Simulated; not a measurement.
# AlHO (singlet): PBE0, B3LYP, BHLYP over a scan of the distance Al1–O2, 6-31G, part 2 of 3

Gaussian basis; 6-31G, all electrons in the functionals.

## 12. PBE0, 5.687 Å

in.yaml reads:

```yaml
crystal:
  periodic: [false, false, false]
  atoms:
    - {symbol: Al, position_ang: [0.000000, 0.000000, 4.108012]}
    - {symbol: O, position_ang: [0.000000, 0.000000, -1.578988]}
    - {symbol: H, position_ang: [0.000000, 0.000000, -2.529024]}
basis:
  gaussian: {orbitals: 6-31G}
magnetization: {spin_polarized: true, initial_magnetization: 0}
hamiltonian: {xc: {name: PBE0}}
output: {orbitals: {seedname: orbitals}}
```

On the command line:

```
$ dft run in.yaml --threads 1 --pin off --events-out ev --progress --plain --max-ram 2393MiB
```

What it wrote (excerpt; [...] marks lines left out):

```text
Functional definition: PBE0
  name "PBE0"
  cite "Adamo & Barone, J. Chem. Phys. 110, 6158 (1999) doi:10.1063/1.478522"
  cite "Perdew, Burke & Ernzerhof, Phys. Rev. Lett. 77, 3865 (1996) doi:10.1103/PhysRevLett.77.3865"
  parent pbe
[...]
245 factors; integrals over basis functions are off by at most 4.3e-4 eV
[...]
mean field -8649.31013539 eV, -317.8562847627 hartree, gradient 8.5e-7 eV, S^2 0.914637; 15 other end points of the search recorded, 0 dependent functions left out
reference -8649.31016084 eV, -317.8562856979 hartree; 11, 11 occupied and 13, 13 virtual orbitals, 245 factors
Total energy: -8649.31016084 eV, -317.8562856979 hartree
```

Wall time 10 s (1 thread of Arm Neoverse V1, shared host).

From the report: ⟨S²⟩ of the determinant 0.915 (pure singlet: 0.00). The determinant is far from a pure spin state, so its energy mixes those of several spin states (harmless only where they are near-degenerate, as at dissociation).

From 1.675 Å: +5.187 eV.

## 13. B3LYP, 1.352 Å

in.yaml reads:

```yaml
crystal:
  periodic: [false, false, false]
  atoms:
    - {symbol: Al, position_ang: [0.000000, 0.000000, 1.218012]}
    - {symbol: O, position_ang: [0.000000, 0.000000, -0.133988]}
    - {symbol: H, position_ang: [0.000000, 0.000000, -1.084024]}
basis:
  gaussian: {orbitals: 6-31G}
hamiltonian: {xc: {name: B3LYP}}
```

Same command.

What it wrote (excerpt; [...] marks lines left out):

```text
Functional definition: B3LYP
  name "B3LYP"
  cite "Stephens, Devlin, Chabalowski & Frisch, J. Phys. Chem. 98, 11623 (1994) doi:10.1021/j100096a001"
  cite "Becke, Phys. Rev. A 38, 3098 (1988) doi:10.1103/PhysRevA.38.3098"
  cite "Lee, Yang & Parr, Phys. Rev. B 37, 785 (1988) doi:10.1103/PhysRevB.37.785"
  cite "Vosko, Wilk & Nusair, Can. J. Phys. 58, 1200 (1980) doi:10.1139/p80-159"
[...]
250 factors; integrals over basis functions are off by at most 2.8e-4 eV
[...]
mean field -8657.16875625 eV, -318.1450837526 hartree, gradient 2.4e-5 eV, S^2 0.000000; 0 other end points of the search recorded, 0 dependent functions left out
reference -8657.16892134 eV, -318.1450898192 hartree; 11, 11 occupied and 13, 13 virtual orbitals, 250 factors
Total energy: -8657.16892134 eV, -318.1450898192 hartree
```

Wall time 0.39 s (1 thread of Arm Neoverse V1, shared host).

## 14. B3LYP, 1.544 Å

in.yaml reads:

```yaml
crystal:
  periodic: [false, false, false]
  atoms:
    - {symbol: Al, position_ang: [0.000000, 0.000000, 1.346012]}
    - {symbol: O, position_ang: [0.000000, 0.000000, -0.197988]}
    - {symbol: H, position_ang: [0.000000, 0.000000, -1.148024]}
basis:
  gaussian: {orbitals: 6-31G}
hamiltonian: {xc: {name: B3LYP}}
```

Launched as before.

What it wrote (excerpt; [...] marks lines left out):

```text
Functional definition: B3LYP
  name "B3LYP"
  cite "Stephens, Devlin, Chabalowski & Frisch, J. Phys. Chem. 98, 11623 (1994) doi:10.1021/j100096a001"
  cite "Becke, Phys. Rev. A 38, 3098 (1988) doi:10.1103/PhysRevA.38.3098"
  cite "Lee, Yang & Parr, Phys. Rev. B 37, 785 (1988) doi:10.1103/PhysRevB.37.785"
  cite "Vosko, Wilk & Nusair, Can. J. Phys. 58, 1200 (1980) doi:10.1139/p80-159"
[...]
248 factors; integrals over basis functions are off by at most 2.9e-4 eV
[...]
mean field -8659.99959055 eV, -318.2491149941 hartree, gradient 2.0e-5 eV, S^2 0.000000; 0 other end points of the search recorded, 0 dependent functions left out
reference -8659.99976101 eV, -318.2491212584 hartree; 11, 11 occupied and 13, 13 virtual orbitals, 248 factors
Total energy: -8659.99976101 eV, -318.2491212584 hartree
```

Wall time 0.39 s (1 thread of Arm Neoverse V1, shared host).

## 15. B3LYP, 1.675 Å

in.yaml reads:

```yaml
crystal:
  periodic: [false, false, false]
  atoms:
    - {symbol: Al, position_ang: [0.000000, 0.000000, 1.432992]}
    - {symbol: O, position_ang: [0.000000, 0.000000, -0.241478]}
    - {symbol: H, position_ang: [0.000000, 0.000000, -1.191514]}
basis:
  gaussian: {orbitals: 6-31G}
hamiltonian: {xc: {name: B3LYP}}
```

The command is unchanged.

What it wrote (excerpt; [...] marks lines left out):

```text
Functional definition: B3LYP
  name "B3LYP"
  cite "Stephens, Devlin, Chabalowski & Frisch, J. Phys. Chem. 98, 11623 (1994) doi:10.1021/j100096a001"
  cite "Becke, Phys. Rev. A 38, 3098 (1988) doi:10.1103/PhysRevA.38.3098"
  cite "Lee, Yang & Parr, Phys. Rev. B 37, 785 (1988) doi:10.1103/PhysRevB.37.785"
  cite "Vosko, Wilk & Nusair, Can. J. Phys. 58, 1200 (1980) doi:10.1139/p80-159"
[...]
246 factors; integrals over basis functions are off by at most 3.0e-4 eV
[...]
mean field -8660.47070027 eV, -318.2664279569 hartree, gradient 2.0e-5 eV, S^2 0.000000; 0 other end points of the search recorded, 0 dependent functions left out
reference -8660.47087264 eV, -318.2664342916 hartree; 11, 11 occupied and 13, 13 virtual orbitals, 246 factors
Total energy: -8660.47087264 eV, -318.2664342916 hartree
```

It took 0.39 s on 1 thread of Arm Neoverse V1, shared host.

## 16. B3LYP, 1.797 Å

in.yaml reads:

```yaml
crystal:
  periodic: [false, false, false]
  atoms:
    - {symbol: Al, position_ang: [0.000000, 0.000000, 1.514679]}
    - {symbol: O, position_ang: [0.000000, 0.000000, -0.282321]}
    - {symbol: H, position_ang: [0.000000, 0.000000, -1.232357]}
basis:
  gaussian: {orbitals: 6-31G}
hamiltonian: {xc: {name: B3LYP}}
```

The command is unchanged.

What it wrote (excerpt; [...] marks lines left out):

```text
Functional definition: B3LYP
  name "B3LYP"
  cite "Stephens, Devlin, Chabalowski & Frisch, J. Phys. Chem. 98, 11623 (1994) doi:10.1021/j100096a001"
  cite "Becke, Phys. Rev. A 38, 3098 (1988) doi:10.1103/PhysRevA.38.3098"
  cite "Lee, Yang & Parr, Phys. Rev. B 37, 785 (1988) doi:10.1103/PhysRevB.37.785"
  cite "Vosko, Wilk & Nusair, Can. J. Phys. 58, 1200 (1980) doi:10.1139/p80-159"
[...]
245 factors; integrals over basis functions are off by at most 3.0e-4 eV
[...]
mean field -8660.40781260 eV, -318.2641168779 hartree, gradient 4.1e-6 eV, S^2 0.000000; 0 other end points of the search recorded, 0 dependent functions left out
reference -8660.40798613 eV, -318.2641232548 hartree; 11, 11 occupied and 13, 13 virtual orbitals, 245 factors
Total energy: -8660.40798613 eV, -318.2641232548 hartree
```

Wall time 0.39 s (1 thread of Arm Neoverse V1, shared host).

From 1.675 Å: +0.063 eV.

## 17. B3LYP, 2.082 Å

in.yaml reads:

```yaml
crystal:
  periodic: [false, false, false]
  atoms:
    - {symbol: Al, position_ang: [0.000000, 0.000000, -1.704679]}
    - {symbol: O, position_ang: [0.000000, 0.000000, 0.377321]}
    - {symbol: H, position_ang: [0.000000, 0.000000, 1.327357]}
basis:
  gaussian: {orbitals: 6-31G}
hamiltonian: {xc: {name: B3LYP}}
```

Launched as before.

What it wrote (excerpt; [...] marks lines left out):

```text
Functional definition: B3LYP
  name "B3LYP"
  cite "Stephens, Devlin, Chabalowski & Frisch, J. Phys. Chem. 98, 11623 (1994) doi:10.1021/j100096a001"
  cite "Becke, Phys. Rev. A 38, 3098 (1988) doi:10.1103/PhysRevA.38.3098"
  cite "Lee, Yang & Parr, Phys. Rev. B 37, 785 (1988) doi:10.1103/PhysRevB.37.785"
  cite "Vosko, Wilk & Nusair, Can. J. Phys. 58, 1200 (1980) doi:10.1139/p80-159"
[...]
245 factors; integrals over basis functions are off by at most 3.5e-4 eV
[...]
mean field -8659.49338897 eV, -318.2305124292 hartree, gradient 2.1e-5 eV, S^2 0.000000; 0 other end points of the search recorded, 0 dependent functions left out
reference -8659.49356873 eV, -318.2305190353 hartree; 11, 11 occupied and 13, 13 virtual orbitals, 245 factors
Total energy: -8659.49356873 eV, -318.2305190353 hartree
```

Wall time 0.39 s (1 thread of Arm Neoverse V1, shared host).

From 1.675 Å: +0.977 eV.

## 18. B3LYP, 2.353 Å

in.yaml reads:

```yaml
crystal:
  periodic: [false, false, false]
  atoms:
    - {symbol: Al, position_ang: [0.000000, 0.000000, 1.885345]}
    - {symbol: O, position_ang: [0.000000, 0.000000, -0.467655]}
    - {symbol: H, position_ang: [0.000000, 0.000000, -1.417691]}
basis:
  gaussian: {orbitals: 6-31G}
hamiltonian: {xc: {name: B3LYP}}
```

Same command.

What it wrote (excerpt; [...] marks lines left out):

```text
Functional definition: B3LYP
  name "B3LYP"
  cite "Stephens, Devlin, Chabalowski & Frisch, J. Phys. Chem. 98, 11623 (1994) doi:10.1021/j100096a001"
  cite "Becke, Phys. Rev. A 38, 3098 (1988) doi:10.1103/PhysRevA.38.3098"
  cite "Lee, Yang & Parr, Phys. Rev. B 37, 785 (1988) doi:10.1103/PhysRevB.37.785"
  cite "Vosko, Wilk & Nusair, Can. J. Phys. 58, 1200 (1980) doi:10.1139/p80-159"
[...]
245 factors; integrals over basis functions are off by at most 3.9e-4 eV
[...]
mean field -8658.41303837 eV, -318.1908102769 hartree, gradient 4.7e-5 eV, S^2 0.000000; 0 other end points of the search recorded, 0 dependent functions left out
reference -8658.41322433 eV, -318.1908171109 hartree; 11, 11 occupied and 13, 13 virtual orbitals, 245 factors
Total energy: -8658.41322433 eV, -318.1908171109 hartree
```

Wall time 0.39 s (1 thread of Arm Neoverse V1, shared host).

From 1.675 Å: +2.058 eV.

## 19. B3LYP, 2.625 Å

in.yaml reads:

```yaml
crystal:
  periodic: [false, false, false]
  atoms:
    - {symbol: Al, position_ang: [0.000000, 0.000000, 2.066679]}
    - {symbol: O, position_ang: [0.000000, 0.000000, -0.558321]}
    - {symbol: H, position_ang: [0.000000, 0.000000, -1.508357]}
basis:
  gaussian: {orbitals: 6-31G}
hamiltonian: {xc: {name: B3LYP}}
```

The command is unchanged.

What it wrote (excerpt; [...] marks lines left out):

```text
Functional definition: B3LYP
  name "B3LYP"
  cite "Stephens, Devlin, Chabalowski & Frisch, J. Phys. Chem. 98, 11623 (1994) doi:10.1021/j100096a001"
  cite "Becke, Phys. Rev. A 38, 3098 (1988) doi:10.1103/PhysRevA.38.3098"
  cite "Lee, Yang & Parr, Phys. Rev. B 37, 785 (1988) doi:10.1103/PhysRevB.37.785"
  cite "Vosko, Wilk & Nusair, Can. J. Phys. 58, 1200 (1980) doi:10.1139/p80-159"
[...]
245 factors; integrals over basis functions are off by at most 4.0e-4 eV
[...]
mean field -8657.44889286 eV, -318.1553785829 hartree, gradient 2.3e-5 eV, S^2 0.000000; 0 other end points of the search recorded, 0 dependent functions left out
reference -8657.44907887 eV, -318.1553854186 hartree; 11, 11 occupied and 13, 13 virtual orbitals, 245 factors
Total energy: -8657.44907887 eV, -318.1553854186 hartree
```

It took 0.42 s on 1 thread of Arm Neoverse V1, shared host.

From 1.675 Å: +3.022 eV.

## 20. B3LYP, 3.097 Å

in.yaml reads:

```yaml
crystal:
  periodic: [false, false, false]
  atoms:
    - {symbol: Al, position_ang: [0.000000, 0.000000, 2.381345]}
    - {symbol: O, position_ang: [0.000000, 0.000000, -0.715655]}
    - {symbol: H, position_ang: [0.000000, 0.000000, -1.665691]}
basis:
  gaussian: {orbitals: 6-31G}
magnetization: {spin_polarized: true, initial_magnetization: 0}
hamiltonian: {xc: {name: B3LYP}}
```

Same command.

What it wrote (excerpt; [...] marks lines left out):

```text
Functional definition: B3LYP
  name "B3LYP"
  cite "Stephens, Devlin, Chabalowski & Frisch, J. Phys. Chem. 98, 11623 (1994) doi:10.1021/j100096a001"
  cite "Becke, Phys. Rev. A 38, 3098 (1988) doi:10.1103/PhysRevA.38.3098"
  cite "Lee, Yang & Parr, Phys. Rev. B 37, 785 (1988) doi:10.1103/PhysRevB.37.785"
  cite "Vosko, Wilk & Nusair, Can. J. Phys. 58, 1200 (1980) doi:10.1139/p80-159"
[...]
245 factors; integrals over basis functions are off by at most 4.1e-4 eV
[...]
mean field -8656.28937569 eV, -318.1127671131 hartree, gradient 1.0e-5 eV, S^2 0.399550; 10 other end points of the search recorded, 0 dependent functions left out
reference -8656.28955565 eV, -318.1127737263 hartree; 11, 11 occupied and 13, 13 virtual orbitals, 245 factors
Total energy: -8656.28955565 eV, -318.1127737263 hartree
```

Wall time 4.4 s (1 thread of Arm Neoverse V1, shared host).

From the report: ⟨S²⟩ of the determinant 0.400 (pure singlet: 0.00).

From 1.675 Å: +4.181 eV.

## 21. B3LYP, 3.639 Å

in.yaml reads:

```yaml
crystal:
  periodic: [false, false, false]
  atoms:
    - {symbol: Al, position_ang: [0.000000, 0.000000, 2.742679]}
    - {symbol: O, position_ang: [0.000000, 0.000000, -0.896321]}
    - {symbol: H, position_ang: [0.000000, 0.000000, -1.846357]}
basis:
  gaussian: {orbitals: 6-31G}
magnetization: {spin_polarized: true, initial_magnetization: 0}
hamiltonian: {xc: {name: B3LYP}}
```

Same command.

What it wrote (excerpt; [...] marks lines left out):

```text
Functional definition: B3LYP
  name "B3LYP"
  cite "Stephens, Devlin, Chabalowski & Frisch, J. Phys. Chem. 98, 11623 (1994) doi:10.1021/j100096a001"
  cite "Becke, Phys. Rev. A 38, 3098 (1988) doi:10.1103/PhysRevA.38.3098"
  cite "Lee, Yang & Parr, Phys. Rev. B 37, 785 (1988) doi:10.1103/PhysRevB.37.785"
  cite "Vosko, Wilk & Nusair, Can. J. Phys. 58, 1200 (1980) doi:10.1139/p80-159"
[...]
245 factors; integrals over basis functions are off by at most 4.2e-4 eV
[...]
mean field -8655.76243287 eV, -318.0934023216 hartree, gradient 1.6e-6 eV, S^2 0.653102; 20 other end points of the search recorded, 0 dependent functions left out
reference -8655.76262258 eV, -318.0934092932 hartree; 11, 11 occupied and 13, 13 virtual orbitals, 245 factors
Total energy: -8655.76262258 eV, -318.0934092932 hartree
```

Wall time 9 s (1 thread of Arm Neoverse V1, shared host).

From the report: ⟨S²⟩ of the determinant 0.653 (pure singlet: 0.00). The determinant is far from a pure spin state, so its energy mixes those of several spin states (harmless only where they are near-degenerate, as at dissociation).

From 1.675 Å: +4.708 eV.

## 22. B3LYP, 4.607 Å

in.yaml reads:

```yaml
crystal:
  periodic: [false, false, false]
  atoms:
    - {symbol: Al, position_ang: [0.000000, 0.000000, 3.388012]}
    - {symbol: O, position_ang: [0.000000, 0.000000, -1.218988]}
    - {symbol: H, position_ang: [0.000000, 0.000000, -2.169024]}
basis:
  gaussian: {orbitals: 6-31G}
magnetization: {spin_polarized: true, initial_magnetization: 0}
hamiltonian: {xc: {name: B3LYP}}
```

The command is unchanged.

What it wrote (excerpt; [...] marks lines left out):

```text
Functional definition: B3LYP
  name "B3LYP"
  cite "Stephens, Devlin, Chabalowski & Frisch, J. Phys. Chem. 98, 11623 (1994) doi:10.1021/j100096a001"
  cite "Becke, Phys. Rev. A 38, 3098 (1988) doi:10.1103/PhysRevA.38.3098"
  cite "Lee, Yang & Parr, Phys. Rev. B 37, 785 (1988) doi:10.1103/PhysRevB.37.785"
  cite "Vosko, Wilk & Nusair, Can. J. Phys. 58, 1200 (1980) doi:10.1139/p80-159"
[...]
245 factors; integrals over basis functions are off by at most 4.3e-4 eV
[...]
mean field -8655.42999022 eV, -318.0811852793 hartree, gradient 2.1e-6 eV, S^2 0.793555; 15 other end points of the search recorded, 0 dependent functions left out
reference -8655.43019113 eV, -318.0811926626 hartree; 11, 11 occupied and 13, 13 virtual orbitals, 245 factors
Total energy: -8655.43019113 eV, -318.0811926626 hartree
```

Wall time 7 s (1 thread of Arm Neoverse V1, shared host).

From the report: ⟨S²⟩ of the determinant 0.794 (pure singlet: 0.00). The determinant is far from a pure spin state, so its energy mixes those of several spin states (harmless only where they are near-degenerate, as at dissociation).

From 1.675 Å: +5.041 eV.

## 23. B3LYP, 5.687 Å

in.yaml reads:

```yaml
crystal:
  periodic: [false, false, false]
  atoms:
    - {symbol: Al, position_ang: [0.000000, 0.000000, 4.108012]}
    - {symbol: O, position_ang: [0.000000, 0.000000, -1.578988]}
    - {symbol: H, position_ang: [0.000000, 0.000000, -2.529024]}
basis:
  gaussian: {orbitals: 6-31G}
magnetization: {spin_polarized: true, initial_magnetization: 0}
hamiltonian: {xc: {name: B3LYP}}
```

The command is unchanged.

What it wrote (excerpt; [...] marks lines left out):

```text
Functional definition: B3LYP
  name "B3LYP"
  cite "Stephens, Devlin, Chabalowski & Frisch, J. Phys. Chem. 98, 11623 (1994) doi:10.1021/j100096a001"
  cite "Becke, Phys. Rev. A 38, 3098 (1988) doi:10.1103/PhysRevA.38.3098"
  cite "Lee, Yang & Parr, Phys. Rev. B 37, 785 (1988) doi:10.1103/PhysRevB.37.785"
  cite "Vosko, Wilk & Nusair, Can. J. Phys. 58, 1200 (1980) doi:10.1139/p80-159"
[...]
245 factors; integrals over basis functions are off by at most 4.3e-4 eV
[...]
mean field -8655.31828793 eV, -318.0770802958 hartree, gradient 3.9e-6 eV, S^2 0.848531; 14 other end points of the search recorded, 0 dependent functions left out
reference -8655.31849579 eV, -318.0770879348 hartree; 11, 11 occupied and 13, 13 virtual orbitals, 245 factors
Total energy: -8655.31849579 eV, -318.0770879348 hartree
```

It took 7.5 s on 1 thread of Arm Neoverse V1, shared host.

From the report: ⟨S²⟩ of the determinant 0.849 (pure singlet: 0.00). The determinant is far from a pure spin state, so its energy mixes those of several spin states (harmless only where they are near-degenerate, as at dissociation).

From 1.675 Å: +5.152 eV.

(Continued in part 3 of 3.)
